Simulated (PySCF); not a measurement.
**ClF with other numerical set-ups**

The method stays; parts of the set-up, such as the basis or the Hamiltonian, are changed.

The runs use PySCF 2.14.0; each script names its method and basis.

1 further run of the same task is left out (it didn't finish).

### 1 Starting geometry

ClF: 2 atoms, charge 0, spin multiplicity 1.

Bond lengths: Cl1–F2 1.585 Å.

### 2 Base script

input.py

```python
from pyscf import gto, dft

mol = gto.M(
    atom='Cl 0 0 0; F 0 0 1.585',
    basis='sto-3g',
    charge=0,
    spin=0,
    verbose=4,
)
mf = dft.RKS(mol, xc='camb3lyp')
mf.kernel()
mf.analyze()
print('orbital energies (hartree):', mf.mo_energy[..., max(0, mol.nelec[1]-3):mol.nelec[0]+3].round(4))
```

Launch:

```
$ python input.py
```

The log of this run is left out.

Base result: E(SCF) = -553.432189 Eh, 6 cycles, μ = 0.44 D.

The bond length is a typed value, not an optimised one.

### 3 Cartesian functions on

Run 1 changes Cartesian functions: off → on.

Edit input.py of step 2 so:

```diff
@@ -7,2 +7,3 @@
     spin=0,
+    cart=True,
     verbose=4,
```

Launch:

```
$ python input.py
```

Standard output, cut to the lines that bear on the results:

```text
[lines on the frontier levels of each cycle are left out]
PySCF version 2.14.0

[INPUT] verbose = 4
[INPUT] num. atoms = 2
[INPUT] num. electrons = 26
[INPUT] charge = 0
[INPUT] spin (= nelec alpha-beta = 2S) = 0
[INPUT] symmetry False subgroup None
[INPUT] Mole.unit = angstrom
[INPUT] Cartesian GTO integrals (6d 10f)
[INPUT] Symbol           X                Y                Z      unit          X                Y                Z       unit  Magmom
[INPUT]  1 Cl     0.000000000000   0.000000000000   0.000000000000 AA    0.000000000000   0.000000000000   0.000000000000 Bohr   0.0
[INPUT]  2 F      0.000000000000   0.000000000000   1.585000000000 AA    0.000000000000   0.000000000000   2.995215907436 Bohr   0.0

nuclear repulsion = 51.0814594768202
number of shells = 8
number of NR pGTOs = 42
number of NR cGTOs = 14
basis = sto-3g
ecp = {}

******** <class 'pyscf.dft.rks.RKS'> ********
method = RKS
initial guess = minao
damping factor = 0
level_shift factor = 0
DIIS = <class 'pyscf.scf.diis.CDIIS'>
diis_start_cycle = 1
diis_space = 8
diis_damp = 0
SCF conv_tol = 1e-09
SCF conv_tol_grad = None
SCF max_cycles = 50
direct_scf = True
direct_scf_tol = 1e-13
XC library pyscf.dft.libxc version 7.0.0
    S. Lehtola, C. Steigemann, M. J.T. Oliveira, and M. A.L. Marques.,  SoftwareX 7, 1–5 (2018)
XC functionals = camb3lyp
    T. Yanai, D. P. Tew, and N. C. Handy.,  Chem. Phys. Lett. 393, 51 (2004)
radial grids:
    Treutler-Ahlrichs [JCP 102, 346 (1995); DOI:10.1063/1.469408] (M4) radial grids

becke partition: Becke, JCP 88, 2547 (1988); DOI:10.1063/1.454033
pruning grids: <function nwchem_prune>
grids dens level: 3
symmetrized grids: False
atomic radii adjust function: <function treutler_atomic_radii_adjust>
small_rho_cutoff = 0
Set gradient conv threshold to 3.16228e-05
Initial guess from minao.
tot grids = 33144
init E= -553.255556317555
cycle= 1 E= -553.418490237461  delta_E= -0.163  |g|= 0.164  |ddm|= 2.06
cycle= 2 E= -553.429966319059  delta_E= -0.0115  |g|= 0.0694  |ddm|= 0.445
cycle= 3 E= -553.432091046029  delta_E= -0.00212  |g|= 0.0147  |ddm|= 0.147
cycle= 4 E= -553.43218927331  delta_E= -9.82e-05  |g|= 0.000135  |ddm|= 0.0252
cycle= 5 E= -553.432189281028  delta_E= -7.72e-09  |g|= 3.08e-06  |ddm|= 0.000241
cycle= 6 E= -553.432189281031  delta_E= -2.96e-12  |g|= 9.35e-08  |ddm|= 3.64e-06
Extra cycle  E= -553.432189281031  delta_E= 1.14e-13  |g|= 5.08e-08  |ddm|= 2.54e-07
converged SCF energy = -553.432189281031
**** SCF Summaries ****
Total Energy =                        -553.432189281031015
Nuclear Repulsion Energy =              51.081459476820186
One-electron Energy =                 -868.784868268209493
Two-electron Energy =                  264.271219510358264
Two-electron Coulomb Energy =          302.927040547210140
DFT Exchange-Correlation Energy =      -38.655821036851904
**** MO energy ****
MO #1   energy= -100.597330912138  occ= 2
MO #2   energy= -24.5257978292254  occ= 2
MO #3   energy= -9.39326308969295  occ= 2
MO #4   energy= -7.17674627036119  occ= 2
MO #5   energy= -7.15700601186612  occ= 2
MO #6   energy= -7.1570060118661   occ= 2
MO #7   energy= -1.2534711911359   occ= 2
MO #8   energy= -0.809811284753464 occ= 2
MO #9   energy= -0.482768447778244 occ= 2
MO #10  energy= -0.435203627910981 occ= 2
MO #11  energy= -0.43520362791098  occ= 2
MO #12  energy= -0.281603764635876 occ= 2
MO #13  energy= -0.281603764635874 occ= 2
MO #14  energy= 0.127074873408449  occ= 0
 ** Mulliken pop on meta-lowdin orthogonal AOs  **
 ** Mulliken pop  **
pop of  0 Cl 1s           2.00000
pop of  0 Cl 2s           1.99997
pop of  0 Cl 3s           1.94177
pop of  0 Cl 2px          2.00000
pop of  0 Cl 2py          2.00000
pop of  0 Cl 2pz          1.99960
pop of  0 Cl 3px          2.00000
pop of  0 Cl 3py          2.00000
pop of  0 Cl 3pz          1.03303
pop of  1  F 1s           1.99997
pop of  1  F 2s           1.95137
pop of  1  F 2px          2.00000
pop of  1  F 2py          2.00000
pop of  1  F 2pz          1.07429
 ** Mulliken atomic charges  **
charge of    0Cl =      0.02563
charge of    1F =     -0.02563
Dipole moment(X, Y, Z, Debye):  0.00000, -0.00000,  0.44035
orbital energies (hartree): [-0.4352 -0.2816 -0.2816  0.1271]
```

Run time: 1.4 s. Hardware: 1 thread, shared host.

Outcome: E(SCF) = -553.432189 Eh (no change), 6 cycles, μ = 0.44 D.

### 4 Lanl2dz (core potential on)

Run 2 changes basis set: sto-3g → lanl2dz; core potential: off → on. The core potential changes with it: totals don't compare.

input.py

```python
from pyscf import gto, dft

mol = gto.M(
    atom='Cl 0 0 0; F 0 0 1.585',
    basis='lanl2dz',
    ecp={'Cl': 'lanl2dz'},
    charge=0,
    spin=0,
    verbose=4,
)
mf = dft.RKS(mol, xc='camb3lyp')
mf.kernel()
mf.mulliken_pop()
mf.dip_moment()
print('orbital energies (hartree):', mf.mo_energy[..., max(0, mol.nelec[1]-3):mol.nelec[0]+3].round(4))
```

Launch:

```
$ python input.py
```

Standard output:

```text
PySCF version 2.14.0

[INPUT] verbose = 4
[INPUT] num. atoms = 2
[INPUT] num. electrons = 16
[INPUT] charge = 0
[INPUT] spin (= nelec alpha-beta = 2S) = 0
[INPUT] symmetry False subgroup None
[INPUT] Mole.unit = angstrom
[INPUT] Symbol           X                Y                Z      unit          X                Y                Z       unit  Magmom
[INPUT]  1 Cl     0.000000000000   0.000000000000   0.000000000000 AA    0.000000000000   0.000000000000   0.000000000000 Bohr   0.0
[INPUT]  2 F      0.000000000000   0.000000000000   1.585000000000 AA    0.000000000000   0.000000000000   2.995215907436 Bohr   0.0

nuclear repulsion = 21.0335421375142
number of shells = 9
number of NR pGTOs = 37
number of NR cGTOs = 17
basis = lanl2dz
ecp = {'Cl': 'lanl2dz'}

******** <class 'pyscf.dft.rks.RKS'> ********
method = RKS
initial guess = minao
damping factor = 0
level_shift factor = 0
DIIS = <class 'pyscf.scf.diis.CDIIS'>
diis_start_cycle = 1
diis_space = 8
diis_damp = 0
SCF conv_tol = 1e-09
SCF conv_tol_grad = None
SCF max_cycles = 50
direct_scf = True
direct_scf_tol = 1e-13
XC library pyscf.dft.libxc version 7.0.0
    S. Lehtola, C. Steigemann, M. J.T. Oliveira, and M. A.L. Marques.,  SoftwareX 7, 1–5 (2018)
XC functionals = camb3lyp
    T. Yanai, D. P. Tew, and N. C. Handy.,  Chem. Phys. Lett. 393, 51 (2004)
radial grids:
    Treutler-Ahlrichs [JCP 102, 346 (1995); DOI:10.1063/1.469408] (M4) radial grids

becke partition: Becke, JCP 88, 2547 (1988); DOI:10.1063/1.454033
pruning grids: <function nwchem_prune>
grids dens level: 3
symmetrized grids: False
atomic radii adjust function: <function treutler_atomic_radii_adjust>
small_rho_cutoff = 0
Set gradient conv threshold to 3.16228e-05
Initial guess from minao.
tot grids = 33144
init E= -112.72397548214
  HOMO = -0.00163734784633962  LUMO = 0.157605231041945  gap/eV = 4.33321
cycle= 1 E= -114.269546543909  delta_E= -1.55  |g|= 1.13  |ddm|=  3.7
  HOMO = -0.29898685532253  LUMO = -0.074249523457885  gap/eV = 6.11541
cycle= 2 E= -114.233137945262  delta_E= 0.0364  |g|= 1.41  |ddm|= 1.94
  HOMO = -0.455470393464756  LUMO = -0.118264329750191  gap/eV = 9.17584
cycle= 3 E= -114.633006693497  delta_E= -0.4  |g|= 0.175  |ddm|= 1.01
  HOMO = -0.398869885509777  LUMO = -0.0458350448894844  gap/eV = 9.60657
cycle= 4 E= -114.63861871606  delta_E= -0.00561  |g|= 0.0154  |ddm|= 0.143
  HOMO = -0.402850328835311  LUMO = -0.0457481034646197  gap/eV = 9.71725
cycle= 5 E= -114.638665003505  delta_E= -4.63e-05  |g|= 0.00203  |ddm|= 0.013
  HOMO = -0.402782357314755  LUMO = -0.0458438898421081  gap/eV = 9.71279
cycle= 6 E= -114.638665847445  delta_E= -8.44e-07  |g|= 0.000124  |ddm|= 0.00151
  HOMO = -0.402769396432252  LUMO = -0.0458460083864694  gap/eV = 9.71238
cycle= 7 E= -114.638665851187  delta_E= -3.74e-09  |g|= 1.72e-05  |ddm|= 0.000126
  HOMO = -0.402769085861771  LUMO = -0.0458474953667345  gap/eV = 9.71233
cycle= 8 E= -114.638665851252  delta_E= -6.47e-11  |g|= 5.09e-07  |ddm|= 1.41e-05
  HOMO = -0.402769050475384  LUMO = -0.0458474080044793  gap/eV = 9.71233
Extra cycle  E= -114.638665851252  delta_E= -5.68e-14  |g|= 2.7e-07  |ddm|= 7.99e-07
converged SCF energy = -114.638665851252
 ** Mulliken pop  **
pop of  0 Cl 3s           1.17630
pop of  0 Cl 4s           0.77744
pop of  0 Cl 3px          1.03819
pop of  0 Cl 3py          1.03819
pop of  0 Cl 3pz          0.49167
pop of  0 Cl 4px          0.96588
pop of  0 Cl 4py          0.96588
pop of  0 Cl 4pz          0.19262
pop of  1 F 1s            1.99943
pop of  1 F 2s            1.01208
pop of  1 F 3s            0.98825
pop of  1 F 2px           1.46794
pop of  1 F 2py           1.46794
pop of  1 F 2pz           0.96947
pop of  1 F 3px           0.52799
pop of  1 F 3py           0.52799
pop of  1 F 3pz           0.39274
 ** Mulliken atomic charges  **
charge of    0Cl =      0.35382
charge of    1F =     -0.35382
Dipole moment(X, Y, Z, Debye): -0.00000, -0.00000, -1.27578
orbital energies (hartree): [-0.5712 -0.4028 -0.4028 -0.0458  0.6282  0.6975]
```

Wall time 1.3 s (1 thread, shared host).

Outcome: E(SCF) = -114.638666 Eh, 8 cycles, μ = 1.28 D (reversed against the base).

### 5 Density fitting cc-pvdz-jkfit

Run 3 changes density fitting: none → cc-pvdz-jkfit.

Edit input.py of step 2 so:

```diff
@@ -10,2 +10,3 @@
 mf = dft.RKS(mol, xc='camb3lyp')
+mf = mf.density_fit(auxbasis='cc-pvdz-jkfit')
 mf.kernel()
```

Launch:

```
$ python input.py
```

Standard output:

```text
PySCF version 2.14.0

[INPUT] verbose = 4
[INPUT] num. atoms = 2
[INPUT] num. electrons = 26
[INPUT] charge = 0
[INPUT] spin (= nelec alpha-beta = 2S) = 0
[INPUT] symmetry False subgroup None
[INPUT] Mole.unit = angstrom
[INPUT] Symbol           X                Y                Z      unit          X                Y                Z       unit  Magmom
[INPUT]  1 Cl     0.000000000000   0.000000000000   0.000000000000 AA    0.000000000000   0.000000000000   0.000000000000 Bohr   0.0
[INPUT]  2 F      0.000000000000   0.000000000000   1.585000000000 AA    0.000000000000   0.000000000000   2.995215907436 Bohr   0.0

nuclear repulsion = 51.0814594768202
number of shells = 8
number of NR pGTOs = 42
number of NR cGTOs = 14
basis = sto-3g
ecp = {}

******** <class 'pyscf.df.df_jk.DFRKS'> ********
method = DFRKS
initial guess = minao
damping factor = 0
level_shift factor = 0
DIIS = <class 'pyscf.scf.diis.CDIIS'>
diis_start_cycle = 1
diis_space = 8
diis_damp = 0
SCF conv_tol = 1e-09
SCF conv_tol_grad = None
SCF max_cycles = 50
direct_scf = False
XC library pyscf.dft.libxc version 7.0.0
    S. Lehtola, C. Steigemann, M. J.T. Oliveira, and M. A.L. Marques.,  SoftwareX 7, 1–5 (2018)
XC functionals = camb3lyp
    T. Yanai, D. P. Tew, and N. C. Handy.,  Chem. Phys. Lett. 393, 51 (2004)
radial grids:
    Treutler-Ahlrichs [JCP 102, 346 (1995); DOI:10.1063/1.469408] (M4) radial grids

becke partition: Becke, JCP 88, 2547 (1988); DOI:10.1063/1.454033
pruning grids: <function nwchem_prune>
grids dens level: 3
symmetrized grids: False
atomic radii adjust function: <function treutler_atomic_radii_adjust>
small_rho_cutoff = 0
Set gradient conv threshold to 3.16228e-05
Initial guess from minao.
tot grids = 33144
******** <class 'pyscf.df.df.DF'> ********
auxbasis = cc-pvdz-jkfit
Create RSH-DF object <pyscf.df.df.DF object> for omega=0.33
******** <class 'pyscf.df.df.DF'> ********
auxbasis = auxmol.basis = cc-pvdz-jkfit
init E= -553.255732277198
  HOMO = -0.361382621026428  LUMO = -0.0840963197852885  gap/eV = 7.54534
cycle= 1 E= -553.41873448423  delta_E= -0.163  |g|= 0.164  |ddm|= 2.06
  HOMO = -0.259974025471632  LUMO = 0.136008667301528  gap/eV = 10.77524
cycle= 2 E= -553.430211136241  delta_E= -0.0115  |g|= 0.0694  |ddm|= 0.445
  HOMO = -0.286495000656283  LUMO = 0.121243134003043  gap/eV = 11.09512
cycle= 3 E= -553.432335652929  delta_E= -0.00212  |g|= 0.0147  |ddm|= 0.147
  HOMO = -0.281633728550777  LUMO = 0.127091098138346  gap/eV = 11.12197
cycle= 4 E= -553.432433738978  delta_E= -9.81e-05  |g|= 0.000135  |ddm|= 0.0251
  HOMO = -0.281650530302466  LUMO = 0.12713450373835  gap/eV = 11.12361
cycle= 5 E= -553.432433746689  delta_E= -7.71e-09  |g|= 3.07e-06  |ddm|= 0.000241
  HOMO = -0.281649652942216  LUMO = 0.127133621878541  gap/eV = 11.12356
cycle= 6 E= -553.432433746693  delta_E= -3.87e-12  |g|= 9.34e-08  |ddm|= 3.64e-06
  HOMO = -0.281649635667134  LUMO = 0.127133711407303  gap/eV = 11.12356
Extra cycle  E= -553.432433746693  delta_E= 3.41e-13  |g|= 5.07e-08  |ddm|= 2.54e-07
converged SCF energy = -553.432433746693
**** SCF Summaries ****
Total Energy =                        -553.432433746692823
Nuclear Repulsion Energy =              51.081459476820186
One-electron Energy =                 -868.784781926568940
Two-electron Energy =                  264.270888703055903
Two-electron Coulomb Energy =          302.926617711223344
DFT Exchange-Correlation Energy =      -38.655729008167455
HOMO-LUMO gap [eV] =                    11.123561455790133
**** MO energy ****
MO #1   energy= -100.597374720435  occ= 2
MO #2   energy= -24.5258280073335  occ= 2
MO #3   energy= -9.39327963547109  occ= 2
MO #4   energy= -7.17676508630059  occ= 2
MO #5   energy= -7.15702686309728  occ= 2
MO #6   energy= -7.15702686309728  occ= 2
MO #7   energy= -1.25346294523304  occ= 2
MO #8   energy= -0.809813619590615 occ= 2
MO #9   energy= -0.482808256741585 occ= 2
MO #10  energy= -0.435209043892218 occ= 2
MO #11  energy= -0.435209043892216 occ= 2
MO #12  energy= -0.281649635667137 occ= 2
MO #13  energy= -0.281649635667134 occ= 2
MO #14  energy= 0.127133711407303  occ= 0
 ** Mulliken pop on meta-lowdin orthogonal AOs  **
 ** Mulliken pop  **
pop of  0 Cl 1s           2.00000
pop of  0 Cl 2s           1.99997
pop of  0 Cl 3s           1.94176
pop of  0 Cl 2px          2.00000
pop of  0 Cl 2py          2.00000
pop of  0 Cl 2pz          1.99960
pop of  0 Cl 3px          2.00000
pop of  0 Cl 3py          2.00000
pop of  0 Cl 3pz          1.03303
pop of  1 F 1s            1.99997
pop of  1 F 2s            1.95136
pop of  1 F 2px           2.00000
pop of  1 F 2py           2.00000
pop of  1 F 2pz           1.07431
 ** Mulliken atomic charges  **
charge of    0Cl =      0.02564
charge of    1F =     -0.02564
Dipole moment(X, Y, Z, Debye):  0.00000, -0.00000,  0.44026
orbital energies (hartree): [-0.4352 -0.2816 -0.2816  0.1271]
```

Wall time 1.4 s (1 thread, shared host).

Outcome: E(SCF) = -553.432434 Eh (-0.0067 eV from the base), 6 cycles, μ = 0.44 D.

### 6 Ano-rcc-vdzp (X2C on)

Run 4 changes basis set: sto-3g → ano-rcc-vdzp; spin-free X2C: off → on.

Edit input.py of step 2 so:

```diff
@@ -4,3 +4,3 @@
     atom='Cl 0 0 0; F 0 0 1.585',
-    basis='sto-3g',
+    basis='ano-rcc-vdzp',
     charge=0,
@@ -10,2 +10,3 @@
 mf = dft.RKS(mol, xc='camb3lyp')
+mf = mf.sfx2c1e()
 mf.kernel()
```

Launch:

```
$ python input.py
```

Standard output:

```text
PySCF version 2.14.0

[INPUT] verbose = 4
[INPUT] num. atoms = 2
[INPUT] num. electrons = 26
[INPUT] charge = 0
[INPUT] spin (= nelec alpha-beta = 2S) = 0
[INPUT] symmetry False subgroup None
[INPUT] Mole.unit = angstrom
[INPUT] Symbol           X                Y                Z      unit          X                Y                Z       unit  Magmom
[INPUT]  1 Cl     0.000000000000   0.000000000000   0.000000000000 AA    0.000000000000   0.000000000000   0.000000000000 Bohr   0.0
[INPUT]  2 F      0.000000000000   0.000000000000   1.585000000000 AA    0.000000000000   0.000000000000   2.995215907436 Bohr   0.0

nuclear repulsion = 51.0814594768202
number of shells = 6
number of NR pGTOs = 139
number of NR cGTOs = 32
basis = ano-rcc-vdzp
ecp = {}

******** <class 'pyscf.x2c.sfx2c1e.sfX2C1eRKS'> ********
method = sfX2C1eRKS
initial guess = minao
damping factor = 0
level_shift factor = 0
DIIS = <class 'pyscf.scf.diis.CDIIS'>
diis_start_cycle = 1
diis_space = 8
diis_damp = 0
SCF conv_tol = 1e-09
SCF conv_tol_grad = None
SCF max_cycles = 50
direct_scf = True
direct_scf_tol = 1e-13
XC library pyscf.dft.libxc version 7.0.0
    S. Lehtola, C. Steigemann, M. J.T. Oliveira, and M. A.L. Marques.,  SoftwareX 7, 1–5 (2018)
XC functionals = camb3lyp
    T. Yanai, D. P. Tew, and N. C. Handy.,  Chem. Phys. Lett. 393, 51 (2004)
radial grids:
    Treutler-Ahlrichs [JCP 102, 346 (1995); DOI:10.1063/1.469408] (M4) radial grids

becke partition: Becke, JCP 88, 2547 (1988); DOI:10.1063/1.454033
pruning grids: <function nwchem_prune>
grids dens level: 3
symmetrized grids: False
atomic radii adjust function: <function treutler_atomic_radii_adjust>
small_rho_cutoff = 0

******** <class 'pyscf.x2c.sfx2c1e.SpinFreeX2CHelper'> ********
approx = 1e
xuncontract = 1
Set gradient conv threshold to 3.16228e-05
Initial guess from minao.
tot grids = 33144
init E= -561.702504673022
  HOMO = -0.361106829579252  LUMO = -0.150115256455822  gap/eV = 5.74137
cycle= 1 E= -561.498075515183  delta_E= 0.204  |g|= 0.314  |ddm|= 2.08
  HOMO = -0.397803723268994  LUMO = -0.0554227057634922  gap/eV = 9.31666
cycle= 2 E= -561.497543061692  delta_E= 0.000532  |g|= 0.33  |ddm|= 0.41
  HOMO = -0.398162025765956  LUMO = -0.0579839897210794  gap/eV = 9.25672
cycle= 3 E= -561.516136002155  delta_E= -0.0186  |g|= 0.0773  |ddm|= 0.252
  HOMO = -0.394657507897195  LUMO = -0.0514352145667911  gap/eV = 9.33955
cycle= 4 E= -561.517255508608  delta_E= -0.00112  |g|= 0.00661  |ddm|= 0.0544
  HOMO = -0.396338386109038  LUMO = -0.0524827205117671  gap/eV = 9.35679
cycle= 5 E= -561.517268948853  delta_E= -1.34e-05  |g|= 0.00166  |ddm|= 0.00838
  HOMO = -0.395907328123195  LUMO = -0.0520996512678749  gap/eV = 9.35548
cycle= 6 E= -561.517269833038  delta_E= -8.84e-07  |g|= 0.000232  |ddm|= 0.00196
  HOMO = -0.395963222622843  LUMO = -0.0521561421653098  gap/eV = 9.35547
cycle= 7 E= -561.517269854123  delta_E= -2.11e-08  |g|= 4.26e-05  |ddm|= 0.000339
  HOMO = -0.395949006510457  LUMO = -0.0521420465042848  gap/eV = 9.35546
cycle= 8 E= -561.517269854766  delta_E= -6.43e-10  |g|= 1.36e-05  |ddm|= 7.66e-05
  HOMO = -0.395951552856064  LUMO = -0.0521438753108661  gap/eV = 9.35548
Extra cycle  E= -561.517269854774  delta_E= -7.73e-12  |g|= 1.5e-05  |ddm|= 2.09e-05
converged SCF energy = -561.517269854774
**** SCF Summaries ****
Total Energy =                        -561.517269854774099
Nuclear Repulsion Energy =              51.081459476820186
One-electron Energy =                 -877.688776265382671
Two-electron Energy =                  265.090046933788301
Two-electron Coulomb Energy =          303.932319788799418
DFT Exchange-Correlation Energy =      -38.842272855011103
HOMO-LUMO gap [eV] =                     9.355483430322057
**** MO energy ****
MO #1   energy= -102.051303953748  occ= 2
MO #2   energy= -24.8401489705667  occ= 2
MO #3   energy= -9.67753957528354  occ= 2
MO #4   energy= -7.38698717942739  occ= 2
MO #5   energy= -7.36687877585388  occ= 2
MO #6   energy= -7.3668787758499   occ= 2
MO #7   energy= -1.3516501158924   occ= 2
MO #8   energy= -0.92330268046852  occ= 2
MO #9   energy= -0.617104806004398 occ= 2
MO #10  energy= -0.577205910974475 occ= 2
MO #11  energy= -0.577205910957168 occ= 2
MO #12  energy= -0.395951552865315 occ= 2
MO #13  energy= -0.395951552856064 occ= 2
MO #14  energy= -0.0521438753108661 occ= 0
MO #15  energy= 0.302836979050273  occ= 0
MO #16  energy= 0.321035605692383  occ= 0
MO #17  energy= 0.321035605704699  occ= 0
MO #18  energy= 0.408759937615482  occ= 0
MO #19  energy= 0.480023462801236  occ= 0
MO #20  energy= 0.480023462819954  occ= 0
MO #21  energy= 0.494668681643802  occ= 0
MO #22  energy= 0.494668763088675  occ= 0
MO #23  energy= 0.532634057995736  occ= 0
MO #24  energy= 0.731879439058199  occ= 0
MO #25  energy= 0.731879439062755  occ= 0
MO #26  energy= 0.851776614810702  occ= 0
MO #27  energy= 1.93298548456347   occ= 0
MO #28  energy= 2.51597886519438   occ= 0
MO #29  energy= 2.51598110560712   occ= 0
MO #30  energy= 2.7274126339184    occ= 0
MO #31  energy= 2.7274126339347    occ= 0
MO #32  energy= 3.13766155569997   occ= 0
 ** Mulliken pop on meta-lowdin orthogonal AOs  **
 ** Mulliken pop  **
pop of  0 Cl 1s           2.00000
pop of  0 Cl 2s           1.99989
pop of  0 Cl 3s           1.91694
pop of  0 Cl 4s           0.00732
pop of  0 Cl 2px          1.99998
pop of  0 Cl 2py          1.99998
pop of  0 Cl 2pz          1.99991
pop of  0 Cl 3px          1.99692
pop of  0 Cl 3py          1.99692
pop of  0 Cl 3pz          0.73196
pop of  0 Cl 4px          0.00305
pop of  0 Cl 4py          0.00305
pop of  0 Cl 4pz          0.01407
pop of  0 Cl 3dxy         0.00000
pop of  0 Cl 3dyz         0.01032
pop of  0 Cl 3dz^2        0.01527
pop of  0 Cl 3dxz         0.01032
pop of  0 Cl 3dx2-y2      0.00000
pop of  1 F 1s            1.99998
pop of  1 F 2s            1.91002
pop of  1 F 3s            0.00226
pop of  1 F 2px           1.98598
pop of  1 F 2py           1.98598
pop of  1 F 2pz           1.39623
pop of  1 F 3px           0.00206
pop of  1 F 3py           0.00206
pop of  1 F 3pz           0.00129
pop of  1 F 3dxy          0.00000
pop of  1 F 3dyz          0.00170
pop of  1 F 3dz^2         0.00485
pop of  1 F 3dxz          0.00170
pop of  1 F 3dx2-y2       0.00000
 ** Mulliken atomic charges  **
charge of    0Cl =      0.29410
charge of    1F =     -0.29410
Dipole moment(X, Y, Z, Debye): -0.00000,  0.00000, -1.00336
orbital energies (hartree): [-0.5772 -0.396  -0.396  -0.0521  0.3028  0.321 ]
```

It took 6.6 s on 1 thread, shared host.

Result: E(SCF) = -561.517270 Eh, 8 cycles, μ = 1.00 D (reversed against the base).

(Part 1 of 2 ends here.)
